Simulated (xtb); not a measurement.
xtb input (GFN2-xTB):

```bash
xtb mol.xyz --gfn 2 --ohess tight --chrg 0 --uhf 1
```
mol.xyz:
```
9

C      0.92118255    -1.03275346    -0.04069570
C      1.30682354     0.30723466    -0.06536276
N      0.42615803     1.30295189    -0.07014209
C     -0.89264872     0.90572015     0.04387041
C     -1.25566675    -0.38905830     0.02343031
N     -0.29421977    -1.36626091     0.02591585
H      2.39299137     0.57915377    -0.11931068
H     -1.61069330     1.75212928     0.05625250
H     -2.30443100    -0.68961178     0.12214421
```

Output:

```
           -------------------------------------------------
          |                Calculation Setup                |
           -------------------------------------------------

           -------------------------------------------------
          |                 G F N 2 - x T B                 |
           -------------------------------------------------

        Reference                      10.1021/acs.jctc.8b01176
      * Hamiltonian:
        H0-scaling (s, p, d)           1.850000    2.230000    2.230000
        zeta-weighting                 0.500000
      * Dispersion:
        s8                             2.700000
        a1                             0.520000
        a2                             5.000000
        s9                             5.000000
      * Repulsion:
        kExp                           1.500000    1.000000
        rExp                           1.000000
      * Coulomb:
        alpha                          2.000000
        third order                    shell-resolved
        anisotropic                    true
        a3                             3.000000
        a5                             4.000000
        cn-shift                       1.200000
        cn-exp                         4.000000
        max-rad                        5.000000

          ...................................................
          :                      SETUP                      :
          :.................................................:
          :  # basis functions                  27          :
          :  # atomic orbitals                  27          :
          :  # shells                           15          :
          :  # electrons                        29          :
          :  max. iterations                   250          :
          :  Hamiltonian                  GFN2-xTB          :
          :  restarted?                      false          :
          :  GBSA solvation                  false          :
          :  PC potential                    false          :
          :  electronic temp.          300.0000000     K    :
          :  accuracy                    1.0000000          :
          :  -> integral cutoff          0.2500000E+02      :
          :  -> integral neglect         0.1000000E-07      :
          :  -> SCF convergence          0.1000000E-05 Eh   :
          :  -> wf. convergence          0.1000000E-03 e    :
          :  Broyden damping             0.4000000          :
          :  net charge                          0          :
          :  unpaired electrons                  1          :
          ...................................................

 iter      E             dE          RMSdq      gap      omega  full diag
   1    -15.9839853 -0.159840E+02  0.567E+00    1.78       0.0  T
   2    -15.9975728 -0.135875E-01  0.413E+00    0.63       1.0  T
   3    -16.0222842 -0.247114E-01  0.243E+00    1.46       1.0  T
   4    -16.0387550 -0.164708E-01  0.791E-01    0.93       1.0  T
   5    -16.0460175 -0.726249E-02  0.142E-01    1.06       1.0  T
   6    -16.0460431 -0.256364E-04  0.537E-02    1.07       1.0  T
[...]
 * 8 selected distances

     #   Z          #   Z                                           value/Å
     2   6 C        3   7 N                                       1.3168203
     3   7 N        4   6 C                                       1.3190006
     4   6 C        5   6 C                                       1.3906217 (max)
     1   6 C        6   7 N                                       1.2850189
     5   6 C        6   7 N                                       1.3214457
     2   6 C        7   1 H                                       1.0781887 (min)
     4   6 C        8   1 H                                       1.0806553
     5   6 C        9   1 H                                       1.0806091

 * 3 distinct bonds (by element types)

   Z      Z             #   av. dist./Å        max./Å        min./Å
   1 H    6 C           3     1.0798177     1.0806553     1.0781887
   6 C    6 C           1     1.3906217     1.3906217     1.3906217
   6 C    7 N           4     1.3105714     1.3214457     1.2850189

           -------------------------------------------------
          |               Frequency Printout                |
           -------------------------------------------------
 projected vibrational frequencies (cm⁻¹)
eigval :       -0.00    -0.00    -0.00     0.00     0.00     0.00
eigval :      238.86   364.74   572.72   642.45   689.47   766.91
eigval :      872.42   891.64   923.12  1075.29  1102.20  1143.63
eigval :     1198.85  1232.55  1330.93  1410.13  1458.08  1601.16
eigval :     3060.00  3068.95  3091.11
 reduced masses (amu)
   1: 11.97   2: 11.90   3: 12.12   4: 12.11   5: 12.30   6: 10.69   7:  9.17   8: 12.18
   9: 13.04  10: 11.65  11: 11.81  12:  3.00  13:  4.69  14:  3.15  15: 12.14  16:  5.23
  17: 10.30  18:  5.13  19:  3.25  20:  9.96  21: 11.03  22: 10.19  23: 11.98  24: 12.80
  25:  1.77  26:  1.87  27:  1.83
 IR intensities (km·mol⁻¹)
   1:  0.26   2:  0.60   3:  0.35   4:  0.65   5:  0.02   6:  0.45   7:  9.99   8:  5.08
   9: 12.50  10:  6.05  11:  0.78  12:  3.83  13:  0.13  14:  0.04  15: 79.82  16: 24.73
  17:  5.05  18:  3.34  19:  0.69  20: 32.55  21:  0.77  22: 85.83  23: 13.33  24:  6.23
  25:  8.89  26: 31.78  27: 14.65
 Raman intensities (Ä⁴*amu⁻¹)
   1:  0.00   2:  0.00   3:  0.00   4:  0.00   5:  0.00   6:  0.00   7:  0.00   8:  0.00
   9:  0.00  10:  0.00  11:  0.00  12:  0.00  13:  0.00  14:  0.00  15:  0.00  16:  0.00
  17:  0.00  18:  0.00  19:  0.00  20:  0.00  21:  0.00  22:  0.00  23:  0.00  24:  0.00
  25:  0.00  26:  0.00  27:  0.00
 output can be read by thermo (or use thermo option).
 writing <g98.out> molden fake output.
 recommended (thermochemical) frequency scaling factor: 1.0
           -------------------------------------------------
          |             Thermodynamic Functions             |
           -------------------------------------------------

cs  symmetry found (for desy threshold:  0.10E+00) used in thermo

          ...................................................
          :                      SETUP                      :
          :.................................................:
          :  # frequencies                          21      :
          :  # imaginary freq.                       0      :
          :  linear?                             false      :
          :  only rotor calc.                    false      :
          :  symmetry                               cs      :
          :  rotational number                       1      :
          :  scaling factor                  1.0000000      :
          :  rotor cutoff                   50.0000000 cm⁻¹ :
          :  imag. cutoff                  -20.0000000 cm⁻¹ :
          :.................................................:

    mode    ω/cm⁻¹     T·S(HO)/kcal·mol⁻¹    T·S(FR)/kcal·mol⁻¹   T·S(vib)
   ------------------------------------------------------------------------
Note: The following floating-point exceptions are signalling: IEEE_UNDERFLOW_FLAG IEEE_DENORMAL
normal termination of xtb
       1    238.86    -0.54005 ( 99.81%)    -0.59307 (  0.19%)    -0.54016
   ------------------------------------------------------------------------

   temp. (K)  partition function   enthalpy   heat capacity  entropy
                                   cal/mol     cal/K/mol   cal/K/mol   J/K/mol
 298.15  VIB   2.24                 1043.335     10.024      5.101
         ROT  0.728E+05              888.752      2.981     25.228
         INT  0.163E+06             1932.088     13.005     30.329
         TR   0.680E+27             1481.254      4.968     39.001
         TOT                        3413.3417    17.9731    69.3294   290.0743

       T/K    H(0)-H(T)+PV         H(T)/Eh          T*S/Eh         G(T)/Eh
   ------------------------------------------------------------------------
    298.15    0.543951E-02    0.663468E-01    0.329406E-01    0.334062E-01
   ------------------------------------------------------------------------

         :::::::::::::::::::::::::::::::::::::::::::::::::::::
         ::                  THERMODYNAMIC                  ::
         :::::::::::::::::::::::::::::::::::::::::::::::::::::
         :: total free energy         -15.789648627053 Eh   ::
         ::.................................................::
         :: total energy              -15.823054793324 Eh   ::
         :: zero point energy           0.060907309839 Eh   ::
         :: G(RRHO) w/o ZPVE           -0.027501143568 Eh   ::
         :: G(RRHO) contrib.            0.033406166271 Eh   ::
         :::::::::::::::::::::::::::::::::::::::::::::::::::::

optimized geometry written to: xtbopt.xyz

           -------------------------------------------------
          | TOTAL ENERGY              -15.823054793324 Eh   |
          | TOTAL ENTHALPY            -15.756707977314 Eh   |
          | TOTAL FREE ENERGY         -15.789648627053 Eh   |
          | GRADIENT NORM               0.000142400226 Eh/α |
          | HOMO-LUMO GAP               1.147736989085 eV   |
           -------------------------------------------------

------------------------------------------------------------------------
------------------------------------------------------------------------
 total:
 SCF:
 ANC optimizer:
 analytical hessian:
```
